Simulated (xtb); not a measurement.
Input file for xtb: GFN2-xTB on CH3F (SMILES CF).

```
$ xtb mol.xyz --gfn 2 --opt tight --chrg 0 --uhf 0
5

C     -0.06079038     0.00283422    -0.01958949
F      1.30805255    -0.16393520    -0.10392516
H     -0.33711670    -0.16986635     1.04542850
H     -0.28392812     1.05399120    -0.30126820
H     -0.62621735    -0.72302387    -0.62064564
```

The log:

```
[...]
           -------------------------------------------------
          |                Calculation Setup                |
           -------------------------------------------------



           -------------------------------------------------
          |                 G F N 2 - x T B                 |
           -------------------------------------------------

        Reference                      10.1021/acs.jctc.8b01176
      * Hamiltonian:
        H0-scaling (s, p, d)           1.850000    2.230000    2.230000
        zeta-weighting                 0.500000
      * Dispersion:
        s8                             2.700000
        a1                             0.520000
        a2                             5.000000
        s9                             5.000000
      * Repulsion:
        kExp                           1.500000    1.000000
        rExp                           1.000000
      * Coulomb:
        alpha                          2.000000
        third order                    shell-resolved
        anisotropic                    true
        a3                             3.000000
        a5                             4.000000
        cn-shift                       1.200000
        cn-exp                         4.000000
        max-rad                        5.000000


          ...................................................
          :                      SETUP                      :
          :.................................................:
          :  # basis functions                  11          :
          :  # atomic orbitals                  11          :
          :  # shells                            7          :
          :  # electrons                        14          :
          :  max. iterations                   250          :
          :  Hamiltonian                  GFN2-xTB          :
          :  restarted?                      false          :
          :  GBSA solvation                  false          :
          :  PC potential                    false          :
          :  electronic temp.          300.0000000     K    :
          :  accuracy                    1.0000000          :
          :  -> integral cutoff          0.2500000E+02      :
          :  -> integral neglect         0.1000000E-07      :
          :  -> SCF convergence          0.1000000E-05 Eh   :
          :  -> wf. convergence          0.1000000E-03 e    :
          :  Broyden damping             0.4000000          :
          :  net charge                          0          :
          :  unpaired electrons                  0          :
          ...................................................

 iter      E             dE          RMSdq      gap      omega  full diag
   1     -8.4243228 -0.842432E+01  0.471E+00   13.88       0.0  T
   2     -8.4426422 -0.183194E-01  0.238E+00   13.27       1.0  T
   3     -8.4429668 -0.324543E-03  0.994E-01   13.41       1.0  T
   4     -8.4430468 -0.799877E-04  0.118E-01   13.43       1.0  T
   5     -8.4430479 -0.117063E-05  0.203E-02   13.43       2.2  T
   6     -8.4430480 -0.267512E-07  0.883E-03   13.43       5.1  T
   7     -8.4430480 -0.258298E-07  0.810E-04   13.43      55.2  T
   8     -8.4430480 -0.574884E-09  0.246E-04   13.43     181.8  T

   *** convergence criteria satisfied after 8 iterations ***

         #    Occupation            Energy/Eh            Energy/eV
      -------------------------------------------------------------
         1        2.0000           -0.8059534             -21.9311
         2        2.0000           -0.6202345             -16.8774
         3        2.0000           -0.5422903             -14.7565
         4        2.0000           -0.5397615             -14.6877
         5        2.0000           -0.5379404             -14.6381
         6        2.0000           -0.4597044             -12.5092
         7        2.0000           -0.4569040             -12.4330 (HOMO)
         8                          0.0365327               0.9941 (LUMO)
         9                          0.0952223               2.5911
        10                          0.1467622               3.9936
        11                          0.1797742               4.8919
      -------------------------------------------------------------
                  HL-Gap            0.4934366 Eh           13.4271 eV
             Fermi-level           -0.2101856 Eh           -5.7194 eV

 SCC (total)                   0 d,  0 h,  0 min,  0.041 sec
 SCC setup                      ...        0 min,  0.000 sec (  0.493%)
 Dispersion                     ...        0 min,  0.000 sec (  0.105%)
 classical contributions        ...        0 min,  0.004 sec (  8.533%)
 integral evaluation            ...        0 min,  0.011 sec ( 26.138%)
 iterations                     ...        0 min,  0.026 sec ( 62.126%)
 molecular gradient             ...        0 min,  0.001 sec (  1.454%)
 printout                       ...        0 min,  0.00
[...]
      0          :
          :  unpaired electrons                  0          :
          ...................................................

 iter      E             dE          RMSdq      gap      omega  full diag
   1     -8.4524657 -0.845247E+01  0.127E-05   14.30       0.0  T
   2     -8.4524657 -0.124345E-13  0.769E-06   14.30    5814.8  T
   3     -8.4524657  0.355271E-14  0.453E-07   14.30   98623.0  T

   *** convergence criteria satisfied after 3 iterations ***

         #    Occupation            Energy/Eh            Energy/eV
      -------------------------------------------------------------
         1        2.0000           -0.8094682             -22.0268
         2        2.0000           -0.6226501             -16.9432
         3        2.0000           -0.5429736             -14.7751
         4        2.0000           -0.5429685             -14.7749
         5        2.0000           -0.5424946             -14.7620
         6        2.0000           -0.4585326             -12.4773
         7        2.0000           -0.4585302             -12.4772 (HOMO)
         8                          0.0669509               1.8218 (LUMO)
         9                          0.1197895               3.2596
        10                          0.1914612               5.2099
        11                          0.1915990               5.2137
      -------------------------------------------------------------
                  HL-Gap            0.5254811 Eh           14.2991 eV
             Fermi-level           -0.1957896 Eh           -5.3277 eV

 SCC (total)                   0 d,  0 h,  0 min,  0.001 sec
 SCC setup                      ...        0 min,  0.000 sec (  4.687%)
 Dispersion                     ...        0 min,  0.000 sec (  1.318%)
 classical contributions        ...        0 min,  0.000 sec (  0.462%)
 integral evaluation            ...        0 min,  0.000 sec ( 16.154%)
 iterations                     ...        0 min,  0.000 sec ( 32.271%)
 molecular gradient             ...        0 min,  0.000 sec ( 36.610%)
 printout                       ...        0 min,  0.000 sec (  7.454%)

         :::::::::::::::::::::::::::::::::::::::::::::::::::::
         ::                     SUMMARY                     ::
         :::::::::::::::::::::::::::::::::::::::::::::::::::::
         :: total energy              -8.393363332619 Eh    ::
         :: gradient norm              0.000088816526 Eh/a0 ::
         :: HOMO-LUMO gap             14.299067968015 eV    ::
         ::.................................................::
         :: SCC energy                -8.452465664940 Eh    ::
         :: -> isotropic ES            0.013795391914 Eh    ::
         :: -> anisotropic ES          0.000241207948 Eh    ::
         :: -> anisotropic XC         -0.002542423274 Eh    ::
         :: -> dispersion             -0.000787249665 Eh    ::
         :: repulsion energy           0.059102332322 Eh    ::
         :: add. restraining           0.000000000000 Eh    ::
         :: total charge              -0.000000000000 e     ::
         :::::::::::::::::::::::::::::::::::::::::::::::::::::

           -------------------------------------------------
          |                Property Printout                |
           -------------------------------------------------

    * Orbital Energies and Occupations

         #    Occupation            Energy/Eh            Energy/eV
      -------------------------------------------------------------
         1        2.0000           -0.8094682             -22.0268
         2        2.0000           -0.6226501             -16.9432
         3        2.0000           -0.5429736             -14.7751
         4        2.0000           -0.5429685             -14.7749
         5        2.0000           -0.5424946             -14.7620
         6        2.0000           -0.4585326             -12.4773
         7        2.0000           -0.4585302             -12.4772 (HOMO)
         8                          0.0669509               1.8218 (LUMO)
         9                          0.1197895               3.2596
        10                          0.1914612               5.2099
        11                          0.1915990               5.2137
      -------------------------------------------------------------
                  HL-Gap            0.5254811 Eh           14.2991 eV
             Fermi-level           -0.1957896 Eh           -5.3277 eV

     #   Z          covCN         q      C6AA      α(0)
     1   6 C        3.557     0.063    20.419     6.595
     2   9 F        0.783    -0.248    11.747     4.049
     3   1 H        0.924     0.062     2.176     2.307
     4   1 H        0.924     0.062     2.176     2.307
     5   1 H        0.924     0.062     2.176     2.307

 Mol. C6AA /au·bohr⁶  :        150.938418
 Mol. C8AA /au·bohr⁸  :       2865.410764
 Mol. α(0) /au        :         17.564798


Wiberg/Mayer (AO) data.
largest (>0.10) Wiberg bond orders for each atom

 ---------------------------------------------------------------------------
     #   Z sym  total        # sym  WBO       # sym  WBO       # sym  WBO
 ---------------------------------------------------------------------------
     1   6 C    3.896 --     3 H    0.981     4 H    0.981     5 H    0.981
                             2 F    0.953
     2   9 F    0.999 --     1 C    0.953
     3   1 H    0.996 --     1 C    0.981
     4   1 H    0.996 --     1 C    0.981
     5   1 H    0.996 --     1 C    0.981
 ---------------------------------------------------------------------------

Topologies differ in total number of bonds
Writing topology from bond orders to xtbtopo.mol

molecular dipole:
                 x           y           z       tot (Debye)
 q only:       -0.748       0.109       0.073
   full:       -0.875       0.127       0.085       2.257
molecular quadrupole (traceless):
                xx          xy          yy          xz          yz          zz
 q only:       -1.654       0.366       0.812       0.244      -0.035       0.842
  q+dip:       -3.536       0.783       1.736       0.522      -0.076       1.800
   full:       -2.877       0.637       1.413       0.425      -0.062       1.464
Note: The following floating-point exceptions are signalling: IEEE_DENORMAL
normal termination of xtb

           -------------------------------------------------
          |                Geometry Summary                 |
           -------------------------------------------------

      molecular mass/u    :       34.0329613
   center of mass at/Å    :        0.6517083      -0.0947224      -0.0631600
  moments of inertia/u·Å² :        0.3250329E+01   0.1911627E+02   0.1911646E+02
rotational constants/cm⁻¹ :        0.5186438E+01   0.8818473E+00   0.8818384E+00

 * 4 selected distances

     #   Z          #   Z                                           value/Å
     1   6 C        2   9 F                                       1.3641515 (max)
     1   6 C        3   1 H                                       1.0904804 (min)
     1   6 C        4   1 H                                       1.0905747
     1   6 C        5   1 H                                       1.0906134

 * 2 distinct bonds (by element types)

   Z      Z             #   av. dist./Å        max./Å        min./Å
   1 H    6 C           3     1.0905561     1.0906134     1.0904804
   6 C    9 F           1     1.3641515     1.3641515     1.3641515


optimized geometry written to: xtbopt.xyz


           -------------------------------------------------
          | TOTAL ENERGY               -8.393363332619 Eh   |
          | GRADIENT NORM               0.000088816526 Eh/α |
          | HOMO-LUMO GAP              14.299067968015 eV   |
           -------------------------------------------------

------------------------------------------------------------------------
------------------------------------------------------------------------
 total:
 SCF:
 ANC optimizer:
```

The run finished.

Cost: around 0.07 core-seconds (rough).
